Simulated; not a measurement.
# The magnesium atom (singlet): density functionals in cc-pVQZ, part 2 of 2

Gaussian basis; cc-pVQZ, all electrons in the functionals, frozen cores in the correlation of double hybrids and RPA.

### 11 r2SCAN0 (restricted)

The input, in.yaml:

```yaml
crystal:
  periodic: [false, false, false]
  atoms:
    - {symbol: Mg, position_ang: [0.000000, 0.000000, 0.000000]}
basis:
  gaussian: {orbitals: cc-pVQZ}
hamiltonian: {xc: {name: r2SCAN0}}
```

Run with:

```console
$ dft run in.yaml --threads 1 --pin off --events-out ev --progress --plain --max-ram 2393MiB
```

The program printed, shortened:

```text
Functional definition: r2SCAN0
  name "r2SCAN0"
  cite "Bursch, Neugebauer, Ehlert & Grimme, J. Chem. Phys. 156, 134105 (2022) doi:10.1063/5.0086040"
  cite "Furness, Kaplan, Ning, Perdew & Sun, J. Phys. Chem. Lett. 11, 8208 (2020) doi:10.1021/acs.jpclett.0c02405"
  cite "Furness, Kaplan, Ning, Perdew & Sun, J. Phys. Chem. Lett. 11, 9248 (2020) doi:10.1021/acs.jpclett.0c03077"
  parent r2scan
[...]
320 factors; their error is unknown
[...]
mean field -5443.28282083 eV, -200.0369540759 hartree, gradient 1.1e-6 eV, S^2 0.000000; 0 other end points of the search recorded, 0 dependent functions left out
reference -5443.28282899 eV, -200.0369543757 hartree; 6, 6 occupied and 53, 53 virtual orbitals, 320 factors
Total energy: -5443.28282899 eV, -200.0369543757 hartree
```

Wall time 0.72 s (1 thread of AMD EPYC 7R43, shared host).

### 12 BHLYP (restricted)

in.yaml, as its differences from that of step 11:

```diff
@@ -6,2 +6,2 @@
   gaussian: {orbitals: cc-pVQZ}
-hamiltonian: {xc: {name: r2SCAN0}}
+hamiltonian: {xc: {name: BHLYP}}
```

Launched as before.

The program printed:

```text
Functional definition: BHLYP
  name "BHLYP"
  cite "Becke, J. Chem. Phys. 98, 1372 (1993) doi:10.1063/1.464304"
  cite "Becke, Phys. Rev. A 38, 3098 (1988) doi:10.1103/PhysRevA.38.3098"
  cite "Lee, Yang & Parr, Phys. Rev. B 37, 785 (1988) doi:10.1103/PhysRevB.37.785"
  parameter a = 0.5
  exchange = (1 - a)*b88_x + a*exact_x
  correlation = lyp_c
364 factors; their error is unknown
mean field evaluation 1: about -5444.3365 eV, gradient 6.8e-1 eV
mean field evaluation 2: about -5444.3371 eV, gradient 1.7e-1 eV
mean field evaluation 4: about -5444.4159 eV, gradient 4.6e-2 eV
mean field evaluation 8: about -5444.4159 eV, gradient 1.9e-5 eV
mean field -5444.41592071 eV, -200.0785947285 hartree, gradient 1.9e-5 eV, S^2 0.000000; 0 other end points of the search recorded, 0 dependent functions left out
reference -5444.41602190 eV, -200.0785984472 hartree; 6, 6 occupied and 53, 53 virtual orbitals, 364 factors
Total energy: -5444.41602190 eV, -200.0785984472 hartree
```

Wall time 0.45 s (1 thread of AMD EPYC 7R43, shared host).

### 13 CAM-B3LYP (restricted)

in.yaml, as its differences from that of step 12:

```diff
@@ -6,2 +6,2 @@
   gaussian: {orbitals: cc-pVQZ}
-hamiltonian: {xc: {name: BHLYP}}
+hamiltonian: {xc: {name: CAM-B3LYP}}
```

The command is unchanged.

The program printed, shortened:

```text
Functional definition: CAM-B3LYP
  name "CAM-B3LYP"
  cite "Yanai, Tew & Handy, Chem. Phys. Lett. 393, 51 (2004) doi:10.1016/j.cplett.2004.06.011"
  cite "Iikura, Tsuneda, Yanai & Hirao, J. Chem. Phys. 115, 3540 (2001) doi:10.1063/1.1383587"
  cite "Becke, Phys. Rev. A 38, 3098 (1988) doi:10.1103/PhysRevA.38.3098"
  cite "Lee, Yang & Parr, Phys. Rev. B 37, 785 (1988) doi:10.1103/PhysRevB.37.785"
  cite "Vosko, Wilk & Nusair, Can. J. Phys. 58, 1200 (1980) doi:10.1139/p80-159"
[...]
  # Exact exchange under (alpha + beta erf(omega r))/r, Becke's under what is left of 1/r.
[...]
308 factors; their error is unknown
97 factors; integrals over basis functions are off by at most 5.6e-5 eV
[...]
mean field -5444.34132494 eV, -200.0758533844 hartree, gradient 8.6e-6 eV, S^2 0.000000; 0 other end points of the search recorded, 0 dependent functions left out
reference -5444.34139836 eV, -200.0758560826 hartree; 6, 6 occupied and 53, 53 virtual orbitals, 308 factors
Total energy: -5444.34139836 eV, -200.0758560826 hartree
```

It took 0.54 s on 1 thread of AMD EPYC 7R43, shared host.

### 14 wB97X-V (restricted)

in.yaml, as its differences from that of step 13:

```diff
@@ -6,2 +6,2 @@
   gaussian: {orbitals: cc-pVQZ}
-hamiltonian: {xc: {name: CAM-B3LYP}}
+hamiltonian: {xc: {name: wB97X-V}}
```

Same command.

The program printed, shortened:

```text
Functional definition: wB97X-V
  name "wB97X-V"
  cite "Mardirossian & Head-Gordon, Phys. Chem. Chem. Phys. 16, 9904 (2014) doi:10.1039/C3CP54374A"
  cite "Becke, J. Chem. Phys. 107, 8554 (1997) doi:10.1063/1.475007"
  cite "Vydrov & Van Voorhis, J. Chem. Phys. 133, 244103 (2010) doi:10.1063/1.3521275"
[...]
      + integral(e_c_pw_opposite_spin*poly(b97_u_opposite, cos0, cos1)) + vv10(b, c)
308 factors; their error is unknown
84 factors; integrals over basis functions are off by at most 1.3e-4 eV
[...]
mean field -5443.22760179 eV, -200.0349248137 hartree, gradient 6.4e-5 eV, S^2 0.000000; 0 other end points of the search recorded, 0 dependent functions left out
reference -5443.22760039 eV, -200.0349247622 hartree; 6, 6 occupied and 53, 53 virtual orbitals, 308 factors
Total energy: -5443.22760039 eV, -200.0349247622 hartree
```

Run time: 1.1 s. Hardware: 1 thread of AMD EPYC 7R43, shared host.

### 15 wB97M-V (restricted)

in.yaml, as its differences from that of step 14:

```diff
@@ -6,2 +6,3 @@
   gaussian: {orbitals: cc-pVQZ}
-hamiltonian: {xc: {name: wB97X-V}}
+hamiltonian: {xc: {name: wB97M-V}}
+output: {orbitals: {seedname: orbitals}}
```

Launched as before.

The program printed, shortened:

```text
Functional definition: wB97M-V
  name "wB97M-V"
  cite "Mardirossian & Head-Gordon, J. Chem. Phys. 144, 214110 (2016) doi:10.1063/1.4952647"
  cite "Becke, J. Chem. Phys. 107, 8554 (1997) doi:10.1063/1.475007"
  cite "Vydrov & Van Voorhis, J. Chem. Phys. 133, 244103 (2010) doi:10.1063/1.3521275"
  # Of w^i u^j: cxij and so on, Table III.
[...]
  gx(w, u) = 1 - cx + cx01*u + cx10*w
  gss(w, u) = css00 + css04*u^4 + css10*w + css20*w^2 + css43*w^4*u^3
  gos(w, u) = cos00 + cos10*w + (cos20 + cos21*u)*w^2 + (cos60 + cos61*u)*w^6
[...]
      + integral(e_c_pw_mod_opposite_spin*gos(b97_w_opposite, b97_u_opposite)) + vv10(b, c)
308 factors; their error is unknown
84 factors; integrals over basis functions are off by at most 1.3e-4 eV
[...]
mean field -5444.09507289 eV, -200.0668037886 hartree, gradient 6.0e-6 eV, S^2 0.000000; 0 other end points of the search recorded, 0 dependent functions left out
reference -5444.09510790 eV, -200.0668050751 hartree; 6, 6 occupied and 53, 53 virtual orbitals, 308 factors
Total energy: -5444.09510790 eV, -200.0668050751 hartree
```

Wall time 1.4 s (1 thread of AMD EPYC 7R43, shared host).

### 16 HSE06 (restricted)

The input, in.yaml:

```yaml
crystal:
  periodic: [false, false, false]
  atoms:
    - {symbol: Mg, position_ang: [0.000000, 0.000000, 0.000000]}
basis:
  gaussian: {orbitals: cc-pVQZ}
hamiltonian: {xc: {name: HSE06}}
```

Same command.

The program printed, shortened:

```text
Functional definition: HSE06
  name "HSE06"
  cite "Heyd, Scuseria & Ernzerhof, J. Chem. Phys. 118, 8207 (2003) doi:10.1063/1.1564060"
  cite "Krukau, Vydrov, Izmaylov & Scuseria, J. Chem. Phys. 125, 224106 (2006) doi:10.1063/1.2404663"
  cite "Heyd & Scuseria, J. Chem. Phys. 120, 7274 (2004) doi:10.1063/1.1668634"
  cite "Ernzerhof & Perdew, J. Chem. Phys. 109, 3313 (1998) doi:10.1063/1.476928"
  cite "Perdew, Burke & Ernzerhof, Phys. Rev. Lett. 77, 3865 (1996) doi:10.1103/PhysRevLett.77.3865"
  parent pbe
[...]
  # The whole range is PBE's own exchange, as in plane waves. The composition of these papers is wPBEh.
[...]
320 factors; their error is unknown
27 factors; integrals over basis functions are off by at most 1.8e-4 eV
[...]
mean field -5441.25495305 eV, -199.9624313095 hartree, gradient 5.4e-5 eV, S^2 0.000000; 0 other end points of the search recorded, 0 dependent functions left out
reference -5441.25498163 eV, -199.9624323599 hartree; 6, 6 occupied and 53, 53 virtual orbitals, 320 factors
Total energy: -5441.25498163 eV, -199.9624323599 hartree
```

Run time: 0.45 s. Hardware: 1 thread of AMD EPYC 7R43, shared host.

### 17 B2PLYP (restricted)

in.yaml, as its differences from that of step 16:

```diff
@@ -6,2 +6,3 @@
   gaussian: {orbitals: cc-pVQZ}
-hamiltonian: {xc: {name: HSE06}}
+hamiltonian: {xc: {name: B2PLYP}}
+correlation: {electrons: outside_noble_gas}
```

Launched as before.

The program printed, shortened:

```text
Functional definition: B2PLYP
  name "B2PLYP"
  cite "Grimme, J. Chem. Phys. 124, 034108 (2006) doi:10.1063/1.2148954"
  cite "Becke, Phys. Rev. A 38, 3098 (1988) doi:10.1103/PhysRevA.38.3098"
  cite "Lee, Yang & Parr, Phys. Rev. B 37, 785 (1988) doi:10.1103/PhysRevB.37.785"
[...]
332 factors; integrals over basis functions are off by at most 1.3e-4 eV
[...]
mean field -5441.02503910 eV, -199.9539821277 hartree, gradient 1.6e-6 eV, S^2 0.000000; 0 other end points of the search recorded, 0 dependent functions left out
5 core orbitals not correlated: weight in the atoms' cores, before any rotation towards them, 1.000 or more for the frozen orbitals, at most 0.000 for the correlated occupied ones
reference -5441.02513322 eV, -199.9539855865 hartree; 1, 1 occupied and 53, 53 virtual orbitals, 332 factors
second order -0.88358735 eV of doubles, -0.00000000 eV of singles
Total energy: -5441.26370180 eV, -199.9627528203 hartree
```

Wall time 0.63 s (1 thread of AMD EPYC 7R43, shared host).

### 18 PBE-QIDH (restricted)

in.yaml, as its differences from that of step 17:

```diff
@@ -6,3 +6,3 @@
   gaussian: {orbitals: cc-pVQZ}
-hamiltonian: {xc: {name: B2PLYP}}
+hamiltonian: {xc: {name: PBE-QIDH}}
 correlation: {electrons: outside_noble_gas}
```

Same command.

The program printed, shortened:

```text
Functional definition: PBE-QIDH
  name "PBE-QIDH"
  cite "Brémond, Sancho-García, Pérez-Jiménez & Adamo, J. Chem. Phys. 141, 031101 (2014) doi:10.1063/1.4890314"
  cite "Perdew, Burke & Ernzerhof, Phys. Rev. Lett. 77, 3865 (1996) doi:10.1103/PhysRevLett.77.3865"
[...]
332 factors; integrals over basis functions are off by at most 1.3e-4 eV
[...]
mean field -5438.58212366 eV, -199.8642066412 hartree, gradient 2.9e-6 eV, S^2 0.000000; 0 other end points of the search recorded, 0 dependent functions left out
5 core orbitals not correlated: weight in the atoms' cores, before any rotation towards them, 1.000 or more for the frozen orbitals, at most 0.000 for the correlated occupied ones
reference -5438.58213241 eV, -199.8642069627 hartree; 1, 1 occupied and 53, 53 virtual orbitals, 332 factors
second order -0.79596373 eV of doubles, -0.00000000 eV of singles
Total energy: -5438.84745365 eV, -199.8739573386 hartree
```

It took 0.63 s on 1 thread of AMD EPYC 7R43, shared host.

### 19 RPA-PBE

The input, in.yaml:

```yaml
crystal:
  periodic: [false, false, false]
  atoms:
    - {symbol: Mg, position_ang: [0.000000, 0.000000, 0.000000]}
basis:
  gaussian: {orbitals: cc-pVQZ}
hamiltonian: {xc: {name: PBE}}
correlation: {method: rpa, electrons: outside_noble_gas}
```

The command is unchanged.

The program printed:

```text
Functional definition: PBE
  name "PBE"
  cite "Perdew, Burke & Ernzerhof, Phys. Rev. Lett. 77, 3865 (1996) doi:10.1103/PhysRevLett.77.3865"
  parent pbe
  parameter kappa = 0.804
  parameter beta = 0.06672455060314922
  exchange = pbe_x(kappa = kappa, mu = beta*pi^2/3)
  correlation = pbe_c(beta = beta)
332 factors; integrals over basis functions are off by at most 1.3e-4 eV
mean field evaluation 1: about -5440.9099 eV, gradient 2.9e0 eV
mean field evaluation 2: about -5440.9099 eV, gradient 2.9e0 eV
mean field evaluation 4: about -5440.9189 eV, gradient 4.4e-2 eV
mean field evaluation 8: about -5440.9189 eV, gradient 1.3e-6 eV
mean field -5440.91889680 eV, -199.9500814703 hartree, gradient 4.7e-7 eV, S^2 0.000000; 0 other end points of the search recorded, 0 dependent functions left out
5 core orbitals not correlated: weight in the atoms' cores, before any rotation towards them, 1.000 or more for the frozen orbitals, at most 0.000 for the correlated occupied ones
reference -5431.65463173 eV, -199.6096260082 hartree; 1, 1 occupied and 53, 53 virtual orbitals, 332 factors
Total energy: -5433.52130638 eV, -199.6782250363 hartree
```

It took 0.6 s on 1 thread of AMD EPYC 7R43, shared host.

### 20 Side by side

```
functional  energy (eV)   ⟨S²⟩    time
     SPW92   -5418.5134  0.000  0.24 s
       PBE   -5440.9189  0.000  0.36 s
      BLYP   -5444.6088  0.000  0.39 s
    revPBE   -5443.1196  0.000  0.39 s
    r2SCAN   -5443.3870  0.000  0.72 s
    B97M-V   -5443.0536  0.000     1 s
      PBE0   -5441.4029  0.000  0.39 s
     B3LYP   -5444.9688  0.000  0.42 s
   r2SCANh   -5443.3445  0.000  0.72 s
   r2SCAN0   -5443.2828  0.000  0.72 s
     BHLYP   -5444.4160  0.000  0.45 s
 CAM-B3LYP   -5444.3414  0.000  0.54 s
   wB97X-V   -5443.2276  0.000   1.1 s
   wB97M-V   -5444.0951  0.000   1.4 s
     HSE06   -5441.2550  0.000  0.45 s
    B2PLYP   -5441.2637  0.000  0.63 s
  PBE-QIDH   -5438.8475  0.000  0.63 s
   RPA-PBE   -5433.5213  0.000   0.6 s
```

Orbital levels of the runs that wrote orbitals: PBE HOMO -4.70, LUMO -1.33 eV; PBE0 HOMO -5.43, LUMO -0.81 eV; wB97M-V HOMO -7.16, LUMO 0.34 eV.

### 21 Summary of results

This closing draws on all 2 parts.

| quantity | value |
| --- | --- |
| spread of total energies | 26.5 eV |
| quickest, slowest | SPW92 0.24 s, wB97M-V 1.4 s |

What this shows: Total energies of different functionals can't be ranked; only differences within one functional count. These atomic energies are the zero for atomisation energies at the same level.
